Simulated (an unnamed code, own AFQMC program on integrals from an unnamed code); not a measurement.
# N₂H₂ (singlet): AFQMC on the coupled-cluster ladder at distance N1–N2 = 1.230 Å, cc-pVDZ

How near does AFQMC come to the top of the ladder for N₂H₂ (singlet)?

Program: unnamed code, Gaussian basis, and an in-house AFQMC program on its integrals; all values are calculated. Level of theory: cc-pVDZ, frozen cores. These are calculated values, not measurements.

The runs, in order: 

19 further runs of the same task are left out: 8 that didn't finish, 11 set aside as unsound or not needed. Runs told in other sessions of the task aren't counted.

**1. What is computed**

The geometry derives from a PBE0/def2-TZVP stationary point (not a proven minimum). One bond is set to the value named and the two fragments are kept rigid.

4 atoms, charge 0, spin multiplicity 1.

Atoms are counted from 1 here; the program's logs count them from 0.

Bond lengths: N1–N2 1.230 Å, N1–H3 1.033 Å, N2–H4 1.033 Å. Angles: N2–N1–H3 106.9°, N1–N2–H4 106.9°.

**2. PBE (unrestricted)**

in.yaml

```yaml
crystal:
  periodic: [false, false, false]
  atoms:
    - {symbol: N, position_ang: [0.000000, -0.189138, 0.585327]}
    - {symbol: N, position_ang: [0.000000, 0.189138, -0.585327]}
    - {symbol: H, position_ang: [0.000000, 0.659783, 1.174555]}
    - {symbol: H, position_ang: [0.000000, -0.659783, -1.174555]}
basis:
  gaussian: {orbitals: cc-pVDZ}
magnetization: {spin_polarized: true, initial_magnetization: 0}
hamiltonian: {xc: {name: PBE}}
output: {orbitals: {seedname: orbitals}}
```

The run is started by

```bash
$ dft run in.yaml --threads 1 --pin off --events-out ev --progress --plain --max-ram 1382MiB
```

Standard output (excerpt; [...] marks lines left out):

```text
Functional definition: PBE
  name "PBE"
  cite "Perdew, Burke & Ernzerhof, Phys. Rev. Lett. 77, 3865 (1996) doi:10.1103/PhysRevLett.77.3865"
  parent pbe
[...]
512 factors; their error is unknown
[...]
mean field -3007.37542226 eV, -110.5190082956 hartree, gradient 8.2e-6 eV, S^2 0.000000; 1 other end points of the search recorded, 0 dependent functions left out
reference -3007.37544159 eV, -110.5190090062 hartree; 8, 8 occupied and 30, 30 virtual orbitals, 512 factors
Total energy: -3007.37544159 eV, -110.5190090062 hartree
```

Wall time 0.33 s (1 thread of AMD EPYC 9R45 (Zen 5), shared host).

From the report: ⟨S²⟩ of the determinant 0.000 (pure singlet: 0.00).

**3. r2SCAN (unrestricted)**

Changes to in.yaml since step 2:

```diff
@@ -10,3 +10,2 @@
 magnetization: {spin_polarized: true, initial_magnetization: 0}
-hamiltonian: {xc: {name: PBE}}
-output: {orbitals: {seedname: orbitals}}
+hamiltonian: {xc: {name: r2SCAN}}
```

The command is unchanged.

Standard output (excerpt; [...] marks lines left out):

```text
Functional definition: r2SCAN
  name "r2SCAN"
  cite "Furness, Kaplan, Ning, Perdew & Sun, J. Phys. Chem. Lett. 11, 8208 (2020) doi:10.1021/acs.jpclett.0c02405"
  cite "Furness, Kaplan, Ning, Perdew & Sun, J. Phys. Chem. Lett. 11, 9248 (2020) doi:10.1021/acs.jpclett.0c03077"
  parent r2scan
[...]
512 factors; their error is unknown
[...]
mean field -3009.12471186 eV, -110.5832935030 hartree, gradient 1.8e-5 eV, S^2 0.000000; 1 other end points of the search recorded, 0 dependent functions left out
reference -3009.12471752 eV, -110.5832937109 hartree; 8, 8 occupied and 30, 30 virtual orbitals, 512 factors
Total energy: -3009.12471752 eV, -110.5832937109 hartree
```

Wall time 0.66 s (1 thread of AMD EPYC 9R45 (Zen 5), shared host).

From the report: ⟨S²⟩ of the determinant 0.000 (pure singlet: 0.00).

**4. PBE0 (unrestricted)**

Changes to in.yaml since step 3:

```diff
@@ -10,2 +10,3 @@
 magnetization: {spin_polarized: true, initial_magnetization: 0}
-hamiltonian: {xc: {name: r2SCAN}}
+hamiltonian: {xc: {name: PBE0}}
+output: {orbitals: {seedname: orbitals}}
```

The command is unchanged.

Standard output (excerpt; [...] marks lines left out):

```text
Functional definition: PBE0
  name "PBE0"
  cite "Adamo & Barone, J. Chem. Phys. 110, 6158 (1999) doi:10.1063/1.478522"
  cite "Perdew, Burke & Ernzerhof, Phys. Rev. Lett. 77, 3865 (1996) doi:10.1103/PhysRevLett.77.3865"
  parent pbe
[...]
358 factors; integrals over basis functions are off by at most 1.5e-3 eV
[...]
mean field -3007.39761754 eV, -110.5198239572 hartree, gradient 1.2e-5 eV, S^2 0.000000; 1 other end points of the search recorded, 0 dependent functions left out
reference -3007.39763107 eV, -110.5198244545 hartree; 8, 8 occupied and 30, 30 virtual orbitals, 358 factors
Total energy: -3007.39763107 eV, -110.5198244545 hartree
```

Wall time 0.33 s (1 thread of AMD EPYC 9R45 (Zen 5), shared host).

From the report: ⟨S²⟩ of the determinant 0.000 (pure singlet: 0.00).

**5. B3LYP (unrestricted)**

Changes to in.yaml since step 4:

```diff
@@ -10,3 +10,2 @@
 magnetization: {spin_polarized: true, initial_magnetization: 0}
-hamiltonian: {xc: {name: PBE0}}
-output: {orbitals: {seedname: orbitals}}
+hamiltonian: {xc: {name: B3LYP}}
```

Launched as before.

Standard output (excerpt; [...] marks lines left out):

```text
Functional definition: B3LYP
  name "B3LYP"
  cite "Stephens, Devlin, Chabalowski & Frisch, J. Phys. Chem. 98, 11623 (1994) doi:10.1021/j100096a001"
  cite "Becke, Phys. Rev. A 38, 3098 (1988) doi:10.1103/PhysRevA.38.3098"
  cite "Lee, Yang & Parr, Phys. Rev. B 37, 785 (1988) doi:10.1103/PhysRevB.37.785"
  cite "Vosko, Wilk & Nusair, Can. J. Phys. 58, 1200 (1980) doi:10.1139/p80-159"
[...]
358 factors; integrals over basis functions are off by at most 1.5e-3 eV
[...]
mean field -3010.81899629 eV, -110.6455573072 hartree, gradient 1.4e-5 eV, S^2 0.000000; 1 other end points of the search recorded, 0 dependent functions left out
reference -3010.81914013 eV, -110.6455625932 hartree; 8, 8 occupied and 30, 30 virtual orbitals, 358 factors
Total energy: -3010.81914013 eV, -110.6455625932 hartree
```

It took 0.33 s on 1 thread of AMD EPYC 9R45 (Zen 5), shared host.

From the report: ⟨S²⟩ of the determinant 0.000 (pure singlet: 0.00).

**6. wB97M-V (unrestricted)**

Changes to in.yaml since step 5:

```diff
@@ -10,2 +10,3 @@
 magnetization: {spin_polarized: true, initial_magnetization: 0}
-hamiltonian: {xc: {name: B3LYP}}
+hamiltonian: {xc: {name: wB97M-V}}
+output: {orbitals: {seedname: orbitals}}
```

The command is unchanged.

Standard output (excerpt; [...] marks lines left out):

```text
Functional definition: wB97M-V
  name "wB97M-V"
  cite "Mardirossian & Head-Gordon, J. Chem. Phys. 144, 214110 (2016) doi:10.1063/1.4952647"
  cite "Becke, J. Chem. Phys. 107, 8554 (1997) doi:10.1063/1.475007"
  cite "Vydrov & Van Voorhis, J. Chem. Phys. 133, 244103 (2010) doi:10.1063/1.3521275"
  # Of w^i u^j: cxij and so on, Table III.
[...]
  gx(w, u) = 1 - cx + cx01*u + cx10*w
[...]
358 factors; integrals over basis functions are off by at most 1.5e-3 eV
100 factors; integrals over basis functions are off by at most 5.9e-6 eV
[...]
mean field -3009.77147329 eV, -110.6070615471 hartree, gradient 7.1e-5 eV, S^2 0.000000; 0 other end points of the search recorded, 0 dependent functions left out
reference -3009.77149495 eV, -110.6070623431 hartree; 8, 8 occupied and 30, 30 virtual orbitals, 358 factors
Total energy: -3009.77149495 eV, -110.6070623431 hartree
```

It took 0.87 s on 1 thread of AMD EPYC 9R45 (Zen 5), shared host.

From the report: ⟨S²⟩ of the determinant 0.000 (pure singlet: 0.00).

**7. B2PLYP (unrestricted)**

Changes to in.yaml since step 6:

```diff
@@ -10,3 +10,3 @@
 magnetization: {spin_polarized: true, initial_magnetization: 0}
-hamiltonian: {xc: {name: wB97M-V}}
-output: {orbitals: {seedname: orbitals}}
+hamiltonian: {xc: {name: B2PLYP}}
+correlation: {electrons: outside_noble_gas}
```

The command is unchanged.

Standard output (excerpt; [...] marks lines left out):

```text
Functional definition: B2PLYP
  name "B2PLYP"
  cite "Grimme, J. Chem. Phys. 124, 034108 (2006) doi:10.1063/1.2148954"
  cite "Becke, Phys. Rev. A 38, 3098 (1988) doi:10.1103/PhysRevA.38.3098"
  cite "Lee, Yang & Parr, Phys. Rev. B 37, 785 (1988) doi:10.1103/PhysRevB.37.785"
[...]
358 factors; integrals over basis functions are off by at most 1.5e-3 eV
[...]
mean field -3004.96380518 eV, -110.4303830028 hartree, gradient 1.5e-6 eV, S^2 0.000000; 2 other end points of the search recorded, 0 dependent functions left out
2 core orbitals not correlated: weight in the atoms' cores, before any rotation towards them, 1.000 or more for the frozen orbitals, at most 0.000 for the correlated occupied ones
reference -3004.96389356 eV, -110.4303862507 hartree; 6, 6 occupied and 30, 30 virtual orbitals, 358 factors
second order -11.02442217 eV of doubles, -0.00000000 eV of singles
Total energy: -3007.94048755 eV, -110.5397740621 hartree
```

Wall time 0.48 s (1 thread of AMD EPYC 9R45 (Zen 5), shared host).

From the report: ⟨S²⟩ of the determinant 0.000 (pure singlet: 0.00).

**8. CCSD(T) on RHF**

Changes to in.yaml since step 7:

```diff
@@ -9,4 +9,3 @@
   gaussian: {orbitals: cc-pVDZ}
-magnetization: {spin_polarized: true, initial_magnetization: 0}
-hamiltonian: {xc: {name: B2PLYP}}
-correlation: {electrons: outside_noble_gas}
+magnetization: {spin_polarized: false}
+correlation: {method: ccsd_t, electrons: outside_noble_gas, hamiltonian_folder: ham}
```

The command is unchanged.

Standard output (excerpt; [...] marks lines left out):

```text
Functional definition: HF
  name "HF"
  cite "Fock, Z. Phys. 61, 126 (1930) doi:10.1007/BF01340294"
  parent pbe
[...]
358 factors; integrals over basis functions are off by at most 1.5e-3 eV
[...]
mean field -2993.46528449 eV, -110.0078201615 hartree, gradient 1.3e-6 eV, S^2 0.000000; 0 other end points of the search recorded, 0 dependent functions left out; unrestricted orbitals would lower it
[...]
reference -2993.46528449 eV, -110.0078201615 hartree; 6, 6 occupied and 30, 30 virtual orbitals, 358 factors
second order -8.92763492 eV of doubles, -0.00000000 eV of singles
cycle   1  -9.08876122 eV  change   -1.6e-1 eV  update   6.6e-2
[...]
cycle   9  -9.43746711 eV  change    1.1e-5 eV  update   9.8e-6
perturbative correction -0.30985826 eV, -0.0113870809 hartree
Total energy: -3003.21260987 eV, -110.3660277619 hartree
```

Run time: 0.24 s. Hardware: 1 thread of AMD EPYC 9R45 (Zen 5), shared host.

From the report: correlation -9.7473 eV; T1 0.011; largest double amplitude 0.15.

This run also writes the integrals to the folder ham.

**9. CCSDT(Q) on RHF**

Changes to in.yaml since step 8:

```diff
@@ -10,2 +10,2 @@
 magnetization: {spin_polarized: false}
-correlation: {method: ccsd_t, electrons: outside_noble_gas, hamiltonian_folder: ham}
+correlation: {method: ccsdt_q, electrons: outside_noble_gas}
```

Launched as before.

Standard output (excerpt; [...] marks lines left out):

```text
Functional definition: HF
  name "HF"
  cite "Fock, Z. Phys. 61, 126 (1930) doi:10.1007/BF01340294"
  parent pbe
[...]
715 factors; integrals over basis functions are off by at most 1.3e-7 eV
[...]
mean field -2993.46531808 eV, -110.0078213958 hartree, gradient 1.3e-6 eV, S^2 0.000000; 0 other end points of the search recorded, 0 dependent functions left out; unrestricted orbitals would lower it
[...]
reference -2993.46531808 eV, -110.0078213958 hartree; 6, 6 occupied and 30, 30 virtual orbitals, 715 factors
second order -8.92764779 eV of doubles, -0.00000000 eV of singles
cycle   1  -9.08874621 eV  change   -1.6e-1 eV  update   7.8e-2
[...]
cycle  15  -9.75555396 eV  change   -7.4e-7 eV  update   4.1e-7
perturbative correction -0.03354216 eV, -0.0012326515 hartree
Total energy: -3003.25441420 eV, -110.3675640430 hartree
```

It took 2.4 s on 1 thread of AMD EPYC 9R45 (Zen 5), shared host.

From the report: correlation -9.7891 eV; T1 0.011; largest double amplitude 0.16.

**10. Phaseless AFQMC, CISD trial on RHF**

It reads the integrals that the CCSD(T) run on this determinant wrote.

The run is started by

```bash
$ afqmc ham --method phaseless --trial cisd --walkers 60 --populations 1 --least-time 40 --time-step 0.005 --steps-per-block 50 --equilibration-blocks 28 --max-blocks 300 --target-error 0.00042 --factor-cut 1e-05 --seed 8773 --release-times 0.24,0.51,0.99,1.62,2.4 --release-step 0.03 --release-every 4 --taylor-order 6
```

Standard output:

```text
orbitals 36  electrons 6 6  factors 286 of 358
reference energy -110.00782016 Eh
CCSD correlation -0.34682059 Eh in 11 cycles, weight of the determinant in the CISD state 0.8831
energy of the start -110.354641 Eh
 block  time / (1/Eh)  mean weight  energy / Eh
     1     0.250  0.9988  -110.352463
     2     0.500  1.0014  -110.354864
     3     0.750  0.9994  -110.359875
     4     1.000  1.0006  -110.360315
     5     1.250  1.0010  -110.357915
     6     1.500  0.9989  -110.366837
     7     1.750  0.9965  -110.365897
     8     2.000  1.0023  -110.370867
     9     2.250  1.0015  -110.359880
    10     2.500  1.0021  -110.358009
    17     4.250  0.9974  -110.372532
    25     6.250  1.0026  -110.357089
    33     8.250  1.0027  -110.366300
    41    10.250  0.9976  -110.364541
    49    12.250  1.0012  -110.368188
    57    14.250  0.9999  -110.358167
    65    16.250  1.0020  -110.369949
    73    18.250  0.9970  -110.368060
    81    20.250  1.0006  -110.375043
    89    22.250  0.9986  -110.367439
    97    24.250  1.0038  -110.360801
   105    26.250  1.0009  -110.358451
   113    28.250  1.0032  -110.359384
   121    30.250  1.0002  -110.358200
   129    32.250  1.0035  -110.378200
   137    34.250  0.9986  -110.374723
   145    36.250  1.0017  -110.375947
   153    38.250  1.0036  -110.374295
   161    40.250  0.9992  -110.362845
   169    42.250  0.9980  -110.359767
   177    44.250  0.9943  -110.376441
   185    46.250  0.9988  -110.381626
   193    48.250  0.9996  -110.362366
   201    50.250  1.0016  -110.365457
   209    52.250  1.0027  -110.373102
   217    54.250  0.9984  -110.365668
   225    56.250  0.9969  -110.366117
   233    58.250  1.0000  -110.365005
   241    60.250  1.0005  -110.376338
   249    62.250  1.0001  -110.377809
   257    64.250  0.9967  -110.373412
   265    66.250  1.0002  -110.369622
   273    68.250  1.0000  -110.359543
   281    70.250  1.0013  -110.360823
   289    72.250  1.0006  -110.363021
   297    74.250  0.9965  -110.375140
   305    76.250  0.9994  -110.359745
   313    78.250  1.0019  -110.354147
   321    80.250  0.9996  -110.364570
blocks merged  error / Eh  count
     1  0.000456  300
     2  0.000534  150
     4  0.000624  75
     8  0.000722  37
    16  0.000686  18
    32  0.000638  9
released: time / (1/Eh)  energy / Eh  error  mean overlap
  0.24  -110.367411  0.000736  1.0003
  0.51  -110.367839  0.000625  0.9895
  0.99  -110.367302  0.000793  0.9816
  1.62  -110.368213  0.000805  0.9672
  2.40  -110.368603  0.000947  0.9731
energy -110.367459 +/- 0.000722 Eh
```

Energy -3003.2515 ± 0.0196 eV. Caveats: constraint bias not in the error; error above the target.

(Continued in part 2 of 3.)
